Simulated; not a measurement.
# AlH2+ (triplet): correlated methods under varied settings at scale of all distances = 2.414

What do other methods and options give for AlH2+ (triplet) at this geometry, and how long do they take?

Method: the settings change from run to run; program: unnamed code, Gaussian basis.

14 further runs of the same task are left out: 1 for a known fault of the program, 12 that didn't finish, 1 set aside as unsound or not needed.

## Step 1: The geometry

The geometry derives from a PBE0/def2-TZVP stationary point (not a proven minimum). All distances are scaled together.

3 atoms, charge 1, spin multiplicity 3.

Atoms are counted from 1 here; the program's logs count them from 0.

No contacts short enough for the rule that draws bonds.

## Step 2: BCCD(T) on UHF/def2-mTZVP

Input file in.yaml:

```yaml
crystal:
  periodic: [false, false, false]
  atoms:
    - {symbol: Al, position_ang: [0.000000, 0.000000, -0.246458]}
    - {symbol: H, position_ang: [0.000000, 2.171584, 3.298720]}
    - {symbol: H, position_ang: [0.000000, -2.171584, 3.298720]}
basis:
  gaussian: {orbitals: def2-mTZVP}
total_charge: 1
magnetization: {spin_polarized: true, initial_magnetization: 2}
correlation: {method: bccd_t, electrons: all}
scf: {lower_state_search: off}
```

The run is started by

```bash
$ dft run in.yaml --threads 1 --pin off --events-out ev --progress --plain --max-ram 2393MiB
```

The log of the run:

```text
Functional definition: HF
  name "HF"
  cite "Fock, Z. Phys. 61, 126 (1930) doi:10.1007/BF01340294"
  parent pbe
  exchange = exact_x
  correlation = 0
these checks for a lower state are left out or cut short: stability, starts, cluster_reference, orbital_swaps, neighbouring_geometries, increment
266 factors; integrals over basis functions are off by at most 3.4e-4 eV
mean field evaluation 1: about -6602.9815 eV, gradient 4.5e0 eV
mean field evaluation 2: about -6602.9816 eV, gradient 4.5e0 eV
mean field evaluation 4: about -6603.3465 eV, gradient 1.6e-1 eV
mean field evaluation 8: about -6603.3469 eV, gradient 2.7e-4 eV
mean field -6603.34694960 eV, -242.6685244884 hartree, gradient 1.4e-6 eV, S^2 2.000032; 0 other end points of the search recorded, 0 dependent functions left out
reference -6603.34694960 eV, -242.6685244884 hartree; 8, 6 occupied and 20, 22 virtual orbitals, 266 factors
second order -2.70548881 eV of doubles, -0.00000000 eV of singles
cycle   1  -2.92741765 eV  change   -2.2e-1 eV  update   5.6e-2
cycle   2  -3.07870272 eV  change   -1.5e-1 eV  update   2.3e-2
cycle   3  -3.07680985 eV  change    1.9e-3 eV  update   3.0e-3
cycle   4  -3.07795422 eV  change   -1.1e-3 eV  update   6.3e-4
cycle   5  -3.07811087 eV  change   -1.6e-4 eV  update   1.8e-4
cycle   6  -3.07799982 eV  change    1.1e-4 eV  update   9.8e-5
cycle   7  -3.07805767 eV  change   -5.8e-5 eV  update   2.9e-5
cycle   8  -3.07805581 eV  change    1.9e-6 eV  update   1.5e-5
perturbative correction -0.04171329 eV, -0.0015329353 hartree
Total energy: -6606.46671871 eV, -242.7831738884 hartree
Checks for a lower state left out: stability, starts, cluster_reference, orbital_swaps, neighbouring_geometries, increment
```

Wall time 2.3 s (1 thread of Intel Xeon at 2.50GHz, shared host).

From the report: ⟨S²⟩ of the determinant 2.000 (pure triplet: 2.00); correlation -3.1198 eV; largest double amplitude 0.11.

## Step 3: CASSCF(2,6)/6-31++G**

Input file in.yaml:

```yaml
crystal:
  periodic: [false, false, false]
  atoms:
    - {symbol: Al, position_ang: [0.000000, 0.000000, -0.246458]}
    - {symbol: H, position_ang: [0.000000, 2.171584, 3.298720]}
    - {symbol: H, position_ang: [0.000000, -2.171584, 3.298720]}
basis:
  gaussian: {orbitals: "6-31++G**"}
total_charge: 1
magnetization: {spin_polarized: false, initial_magnetization: 2}
correlation: {active_space: {window: {electrons: 2, orbitals: 6}}}
```

Launched as before.

The log of the run:

```text
Functional definition: HF
  name "HF"
  cite "Fock, Z. Phys. 61, 126 (1930) doi:10.1007/BF01340294"
  parent pbe
  exchange = exact_x
  correlation = 0
291 factors; integrals over basis functions are off by at most 1.5e-3 eV
mean field evaluation 1: about -6602.2121 eV, gradient 6.0e0 eV
mean field evaluation 2: about -6602.2124 eV, gradient 6.0e0 eV
mean field evaluation 4: about -6602.8108 eV, gradient 1.4e0 eV
mean field evaluation 8: about -6602.8675 eV, gradient 2.7e-4 eV
mean field -6602.86754120 eV, -242.6509065549 hartree, gradient 1.8e-6 eV, S^2 2.000000; 0 other end points of the search recorded, 0 dependent functions left out
reference -6602.86754120 eV, -242.6509065549 hartree; 8, 6 occupied and 27, 29 virtual orbitals, 291 factors
state -6602.86755818 eV, -242.6509071786 hartree
Total energy: -6602.86755818 eV, -242.6509071786 hartree
```

It took 7 s on 1 thread of Intel Xeon at 2.50GHz, shared host.

From the report: 36 determinants; active occupations 1.00, 1.00, 0.00, 0.00, 0.00, 0.00.

## Step 4: HF/6-31++G**

in.yaml, as its differences from that of step 3:

```diff
@@ -10,2 +10,4 @@
 magnetization: {spin_polarized: false, initial_magnetization: 2}
-correlation: {active_space: {window: {electrons: 2, orbitals: 6}}}
+hamiltonian: {xc: hf}
+scf: {lower_state_search: off}
+output: {orbitals: {seedname: orbitals}}
```

The command is unchanged.

The log of the run:

```text
Functional definition: HF
  name "HF"
  cite "Fock, Z. Phys. 61, 126 (1930) doi:10.1007/BF01340294"
  parent pbe
  exchange = exact_x
  correlation = 0
these checks for a lower state are left out or cut short: stability, starts, cluster_reference, orbital_swaps, neighbouring_geometries, increment
291 factors; integrals over basis functions are off by at most 1.5e-3 eV
mean field evaluation 1: about -6602.2121 eV, gradient 6.0e0 eV
mean field evaluation 2: about -6602.2124 eV, gradient 6.0e0 eV
mean field evaluation 4: about -6602.8108 eV, gradient 1.4e0 eV
mean field evaluation 8: about -6602.8675 eV, gradient 2.7e-4 eV
mean field -6602.86754120 eV, -242.6509065549 hartree, gradient 1.8e-6 eV, S^2 2.000000; 0 other end points of the search recorded, 0 dependent functions left out
reference -6602.86754120 eV, -242.6509065549 hartree; 8, 6 occupied and 27, 29 virtual orbitals, 291 factors
Total energy: -6602.86754120 eV, -242.6509065549 hartree
Checks for a lower state left out: stability, starts, cluster_reference, orbital_swaps, neighbouring_geometries, increment
```

Wall time 0.44 s (1 thread of Intel Xeon at 2.50GHz, shared host).

## Step 5: BCCD(T) on ROHF/def2-TZVP

in.yaml, as its differences from that of step 4:

```diff
@@ -7,7 +7,5 @@
 basis:
-  gaussian: {orbitals: "6-31++G**"}
+  gaussian: {orbitals: def2-TZVP}
 total_charge: 1
 magnetization: {spin_polarized: false, initial_magnetization: 2}
-hamiltonian: {xc: hf}
-scf: {lower_state_search: off}
-output: {orbitals: {seedname: orbitals}}
+correlation: {method: bccd_t, electrons: outside_noble_gas}
```

The command is unchanged.

The log of the run (excerpt; [...] marks lines left out):

```text
Functional definition: HF
  name "HF"
  cite "Fock, Z. Phys. 61, 126 (1930) doi:10.1007/BF01340294"
  parent pbe
[...]
323 factors; integrals over basis functions are off by at most 7.6e-4 eV
[...]
mean field -6603.35389949 eV, -242.6687798921 hartree, gradient 1.3e-6 eV, S^2 2.000000; 0 other end points of the search recorded, 0 dependent functions left out
[...]
5 core orbitals not correlated: weight in the atoms' cores, before any rotation towards them, 1.000 or more for the frozen orbitals, at most 0.000 for the correlated occupied ones
reference -6603.35389949 eV, -242.6687798921 hartree; 3, 1 occupied and 41, 43 virtual orbitals, 323 factors
second order -0.74610144 eV of doubles, -0.00003313 eV of singles
cycle   1  -0.93616704 eV  change   -1.9e-1 eV  update   5.3e-2
[...]
cycle  10  -1.07480019 eV  change    3.0e-6 eV  update   2.6e-6
perturbative correction -0.00037183 eV, -0.0000136646 hartree
Total energy: -6604.42907151 eV, -242.7082917352 hartree
```

Run time: 3.9 s. Hardware: 1 thread of Intel Xeon at 2.50GHz, shared host.

From the report: correlation -1.0752 eV; largest double amplitude 0.11.

## Step 6: CISD/def2-TZVP

in.yaml, as its differences from that of step 5:

```diff
@@ -10,2 +10,3 @@
 magnetization: {spin_polarized: false, initial_magnetization: 2}
-correlation: {method: bccd_t, electrons: outside_noble_gas}
+correlation: {active_space: {ras: {orbitals: [1, 2, 41], electrons: 4, max_holes: 2, max_particles: 2}, fixed_orbitals: true}}
+scf: {lower_state_search: full}
```

Launched as before.

The log of the run:

```text
Functional definition: HF
  name "HF"
  cite "Fock, Z. Phys. 61, 126 (1930) doi:10.1007/BF01340294"
  parent pbe
  exchange = exact_x
  correlation = 0
323 factors; integrals over basis functions are off by at most 7.6e-4 eV
mean field evaluation 1: about -6602.7688 eV, gradient 6.0e0 eV
mean field evaluation 2: about -6602.7693 eV, gradient 6.0e0 eV
mean field evaluation 4: about -6603.2944 eV, gradient 1.5e0 eV
mean field evaluation 8: about -6603.3536 eV, gradient 1.2e-1 eV
mean field evaluation 16: about -6602.1877 eV, gradient 8.4e0 eV
mean field evaluation 32: about -6602.1877 eV, gradient 8.4e0 eV
mean field evaluation 64: about -6603.3514 eV, gradient 4.1e-1 eV
mean field -6603.35389949 eV, -242.6687798921 hartree, gradient 1.3e-6 eV, S^2 2.000000; 4 other end points of the search recorded, 0 dependent functions left out
reference -6603.35389949 eV, -242.6687798921 hartree; 8, 6 occupied and 41, 43 virtual orbitals, 323 factors
state -6604.42870018 eV, -242.7082780889 hartree
Total energy: -6604.42870018 eV, -242.7082780889 hartree
```

Wall time 3.3 s (1 thread of Intel Xeon at 2.50GHz, shared host).

From the report: 5,896 determinants.

## Step 7: CISDT/def2-SVPD

Input file in.yaml:

```yaml
crystal:
  periodic: [false, false, false]
  atoms:
    - {symbol: Al, position_ang: [0.000000, 0.000000, -0.246458]}
    - {symbol: H, position_ang: [0.000000, 2.171584, 3.298720]}
    - {symbol: H, position_ang: [0.000000, -2.171584, 3.298720]}
basis:
  gaussian: {orbitals: def2-SVPD}
total_charge: 1
magnetization: {spin_polarized: false, initial_magnetization: 2}
correlation: {active_space: {ras: {orbitals: [1, 2, 32], electrons: 4, max_holes: 3, max_particles: 3}, fixed_orbitals: true}}
accuracy: high
output: {forces: true}
```

Launched as before.

The log of the run (excerpt; [...] marks lines left out):

```text
Functional definition: HF
  name "HF"
  cite "Fock, Z. Phys. 61, 126 (1930) doi:10.1007/BF01340294"
  parent pbe
[...]
666 factors; integrals over basis functions are off by at most 8.8e-9 eV
[...]
mean field -6601.07837341 eV, -242.5851558512 hartree, gradient 3.8e-8 eV, S^2 2.000000; 0 other end points of the search recorded, 0 dependent functions left out
reference -6601.07837341 eV, -242.5851558512 hartree; 8, 6 occupied and 32, 34 virtual orbitals, 666 factors
state -6602.13387794 eV, -242.6239449271 hartree
[...]
Total energy: -6602.13387794 eV, -242.6239449271 hartree
Atom 0 at     0.000000     0.000000    -0.246458 Å, force    -0.000000    -0.000000     0.036697 eV/Å
Atom 1 at     0.000000     2.171584     3.298720 Å, force     0.000000    -0.010853    -0.018348 eV/Å
Atom 2 at     0.000000    -2.171584     3.298720 Å, force     0.000000     0.010853    -0.018348 eV/Å
Dipole moment:     0.000000     0.000000    -0.394626 e Å
```

Wall time 4.6 s (1 thread of Intel Xeon at 2.50GHz, shared host).

From the report: 28,470 determinants.

## Step 8: MRCISD+Q(relaxed)(4,6)/cc-pVDZ

Input file in.yaml:

```yaml
crystal:
  periodic: [false, false, false]
  atoms:
    - {symbol: Al, position_ang: [0.000000, 0.000000, -0.246458]}
    - {symbol: H, position_ang: [0.000000, 2.171584, 3.298720]}
    - {symbol: H, position_ang: [0.000000, -2.171584, 3.298720]}
basis:
  gaussian: {orbitals: cc-pVDZ}
total_charge: 1
magnetization: {spin_polarized: false, initial_magnetization: 2}
correlation: {method: fic_mrcisd_q_relaxed, electrons: outside_noble_gas, active_space: {window: {electrons: 4, orbitals: 6}}}
scf: {lower_state_search: light}
```

The command is unchanged.

The log of the run (excerpt; [...] marks lines left out):

```text
Functional definition: HF
  name "HF"
  cite "Fock, Z. Phys. 61, 126 (1930) doi:10.1007/BF01340294"
  parent pbe
[...]
268 factors; integrals over basis functions are off by at most 4.6e-4 eV
[...]
mean field -6603.31535019 eV, -242.6673632314 hartree, gradient 1.1e-6 eV, S^2 2.000000; 0 other end points of the search recorded, 0 dependent functions left out
reference -6603.31535019 eV, -242.6673632314 hartree; 8, 6 occupied and 20, 22 virtual orbitals, 268 factors
state -6604.32231279 eV, -242.7043684245 hartree
contracted CI cycle   1: correlation 0.00000000 eV, 0.0000000000 hartree, residual 1.18e0 eV
contracted CI cycle   2: correlation -0.04232687 eV, -0.0015554837 hartree, residual 2.07e-1 eV
contracted CI cycle   3: correlation -0.04420077 eV, -0.0016243484 hartree, residual 8.09e-2 eV
contracted CI cycle   4: correlation -0.04445801 eV, -0.0016338016 hartree, residual 2.38e-2 eV
contracted CI cycle   5: correlation -0.04447692 eV, -0.0016344967 hartree, residual 5.97e-3 eV
contracted CI cycle   6: correlation -0.04447824 eV, -0.0016345453 hartree, residual 1.71e-3 eV
contracted CI cycle   7: correlation -0.04447835 eV, -0.0016345491 hartree, residual 4.49e-4 eV
state -6604.32231279 eV, -242.7043684245 hartree; corrected -6604.36685570 eV, -242.7060053463 hartree
Total energy: -6604.36685570 eV, -242.7060053463 hartree
```

It took 1.8 s on 1 thread of Intel Xeon at 2.50GHz, shared host.

From the report: 60 determinants; active occupations 1.88, 1.00, 1.00, 0.04, 0.04, 0.04.

## Step 9: MP2 on ROHF/def2-SVP

Input file in.yaml:

```yaml
crystal:
  periodic: [false, false, false]
  atoms:
    - {symbol: Al, position_ang: [0.000000, 0.000000, -0.246458]}
    - {symbol: H, position_ang: [0.000000, 2.171584, 3.298720]}
    - {symbol: H, position_ang: [0.000000, -2.171584, 3.298720]}
basis:
  gaussian: {orbitals: def2-SVP}
total_charge: 1
magnetization: {spin_polarized: false, initial_magnetization: 2}
correlation: {method: mp2, electrons: outside_noble_gas}
output: {forces: true}
```

The command is unchanged.

The log of the run (excerpt; [...] marks lines left out):

```text
Functional definition: HF
  name "HF"
  cite "Fock, Z. Phys. 61, 126 (1930) doi:10.1007/BF01340294"
  parent pbe
[...]
262 factors; integrals over basis functions are off by at most 3.9e-4 eV
[...]
mean field -6601.04854655 eV, -242.5840597342 hartree, gradient 6.9e-7 eV, S^2 2.000000; 0 other end points of the search recorded, 0 dependent functions left out
[...]
5 core orbitals not correlated: weight in the atoms' cores, before any rotation towards them, 1.000 or more for the frozen orbitals, at most 0.000 for the correlated occupied ones
reference -6601.04854655 eV, -242.5840597342 hartree; 3, 1 occupied and 20, 22 virtual orbitals, 262 factors
second order -0.69525744 eV of doubles, -0.00002759 eV of singles
[...]
Total energy: -6601.74383157 eV, -242.6096109876 hartree
Atom 0 at     0.000000     0.000000    -0.246458 Å, force     0.000000    -0.000000     0.014135 eV/Å
Atom 1 at     0.000000     2.171584     3.298720 Å, force    -0.000000    -0.003279    -0.007068 eV/Å
Atom 2 at     0.000000    -2.171584     3.298720 Å, force     0.000000     0.003279    -0.007068 eV/Å
Dipole moment:     0.000000    -0.000000    -0.446179 e Å
```

Wall time 1.1 s (1 thread of Intel Xeon at 2.50GHz, shared host).

## Step 10: BCCD(T) on ROHF/aug-cc-pVDZ

in.yaml, as its differences from that of step 9:

```diff
@@ -7,6 +7,7 @@
 basis:
-  gaussian: {orbitals: def2-SVP}
+  gaussian: {orbitals: aug-cc-pVDZ}
 total_charge: 1
 magnetization: {spin_polarized: false, initial_magnetization: 2}
-correlation: {method: mp2, electrons: outside_noble_gas}
+correlation: {method: bccd_t, electrons: all}
+scf: {lower_state_search: full}
 output: {forces: true}
```

Same command.

The log of the run (excerpt; [...] marks lines left out):

```text
Functional definition: HF
  name "HF"
  cite "Fock, Z. Phys. 61, 126 (1930) doi:10.1007/BF01340294"
  parent pbe
[...]
439 factors; integrals over basis functions are off by at most 7.4e-4 eV
[...]
mean field -6603.34377354 eV, -242.6684077706 hartree, gradient 9.9e-7 eV, S^2 2.000000; 4 other end points of the search recorded, 0 dependent functions left out
reference -6603.34377354 eV, -242.6684077706 hartree; 8, 6 occupied and 37, 39 virtual orbitals, 439 factors
second order -0.82589207 eV of doubles, -0.00004463 eV of singles
cycle   1  -1.04238430 eV  change   -2.2e-1 eV  update   5.5e-2
[...]
cycle  10  -1.18612740 eV  change   -5.0e-6 eV  update   3.2e-6
perturbative correction -0.00554505 eV, -0.0002037767 hartree
[...]
Total energy: -6604.53544599 eV, -242.7122009250 hartree
Atom 0 at     0.000000     0.000000    -0.246458 Å, force     0.000000     0.000000     0.037928 eV/Å
Atom 1 at     0.000000     2.171584     3.298720 Å, force    -0.000000    -0.011194    -0.018964 eV/Å
Atom 2 at     0.000000    -2.171584     3.298720 Å, force    -0.000000     0.011194    -0.018964 eV/Å
Dipole moment:    -0.000000    -0.000000    -0.393678 e Å
```

Wall time 18 s (1 thread of Intel Xeon at 2.50GHz, shared host); peak memory 0.25 GiB.

From the report: correlation -1.1917 eV; largest double amplitude 0.10.

## Step 11: The runs in one table

| level | correlated | functions | energy (eV) | time |
| --- | --- | --- | --- | --- |
| BCCD(T) on UHF/def2-mTZVP | all | 28 | -6606.4667 | 2.3 s |
| CASSCF(2,6)/6-31++G** |  | 35 | -6602.8676 | 7 s |
| HF/6-31++G** |  | 35 | -6602.8675 | 0.44 s |
| BCCD(T) on ROHF/def2-TZVP | outside noble gas | 49 | -6604.4291 | 3.9 s |
| CISD/def2-TZVP | outside noble gas | 49 | -6604.4287 | 3.3 s |
| CISDT/def2-SVPD | valence | 40 | -6602.1339 | 4.6 s |
| MRCISD+Q(relaxed)(4,6)/cc-pVDZ | outside noble gas | 28 | -6604.3669 | 1.8 s |
| MP2 on ROHF/def2-SVP | outside noble gas | 28 | -6601.7438 | 1.1 s |
| BCCD(T) on ROHF/aug-cc-pVDZ | all | 45 | -6604.5354 | 18 s |

## Step 12: Outcome

| quantity | value |
| --- | --- |
| runs | 9 |
| quickest | HF/6-31++G**, 0.44 s |
| slowest | BCCD(T) on ROHF/aug-cc-pVDZ, 18 s |

In words: Total energies in different bases, with other cores or another treatment of relativity can't be set against each other. BCCD(T) on ROHF/aug-cc-pVDZ took 41 times as long as HF/6-31++G**; the jobs differ in more than the method.
